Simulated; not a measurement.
**H2O (triplet): inputs that go wrong at distance H1–H2 along a hydrogen transfer = 1.039 Å**

1 input is run for H2O (triplet) as typed; the log has to tell whether the result can be used and what must change.

The runs use an electronic-structure code, Gaussian basis; the settings change from run to run.

**1. What is computed**

The geometry derives from fragments relaxed apart (PBE0/def2-TZVP) and kept rigid, so it is no stationary point. A hydrogen atom is moved between rigid fragments.

3 atoms, charge 0, spin multiplicity 3.

Atoms are counted from 1 here; the program's logs count them from 0.

Bond lengths: H2–O3 1.210 Å.

Geometry (Å):

```xyz
3

H     0.0000    0.0000   -1.0960
H     0.0000    0.0000   -0.0570
O     0.0000    0.0000    1.1530
```

**2. Input 1**

in.yaml reads:

```yaml
crystal:
  periodic: [false, false, false]
  atoms:
    - {symbol: H, position_ang: [0.000000, 0.000000, -1.096000]}
    - {symbol: H, position_ang: [0.000000, 0.000000, -0.057000]}
    - {symbol: O, position_ang: [0.000000, 0.000000, 1.153000]}
basis:
  gaussian: {orbitals: 6-31G}
magnetization: {spin_polarized: false, initial_magnetization: 2}
correlation: {active_space: {window: {electrons: 2, orbitals: 200}}}
scf: {lower_state_search: off}
```

Command:

```console
> dft run in.yaml --threads 1 --pin off --events-out ev --progress --plain --max-ram 2393MiB
```

Output:

```text
Functional definition: HF
  name "HF"
  cite "Fock, Z. Phys. 61, 126 (1930) doi:10.1007/BF01340294"
  parent pbe
  exchange = exact_x
  correlation = 0
these checks for a lower state are left out or cut short: stability, starts, cluster_reference, orbital_swaps, neighbouring_geometries, increment
139 factors; integrals over basis functions are off by at most 7.2e-4 eV
mean field evaluation 1: about -2062.6136 eV, gradient 1.0e1 eV
mean field evaluation 2: about -2062.6153 eV, gradient 1.0e1 eV
mean field evaluation 4: about -2063.1649 eV, gradient 1.4e0 eV
mean field evaluation 8: about -2063.1785 eV, gradient 2.4e-1 eV
mean field evaluation 16: about -2063.1894 eV, gradient 1.1e-5 eV
mean field -2063.18936195 eV, -75.8208105718 hartree, gradient 7.5e-7 eV, S^2 2.000000; 0 other end points of the search recorded, 0 dependent functions left out
reference -2063.18936195 eV, -75.8208105718 hartree; 6, 4 occupied and 7, 9 virtual orbitals, 139 factors
Error: 2 electrons in 200 orbitals form no window around the highest filled level of the reference
```

It took 0.06 s on 1 thread of Arm Neoverse V1, shared host.

**Diagnosis.** The run stopped with an error. The active window can't be built from these electrons and orbitals. To mend it, choose counts that fit the spin, the electrons and the basis.

**3. How the runs ended**

```csv
input,level,ended,cause,time
1,"CASSCF(2,200)/6-31G",stopped by an error,the active window can't be built from these electrons and orbitals,0.06 s
```

1 stopped by an error.
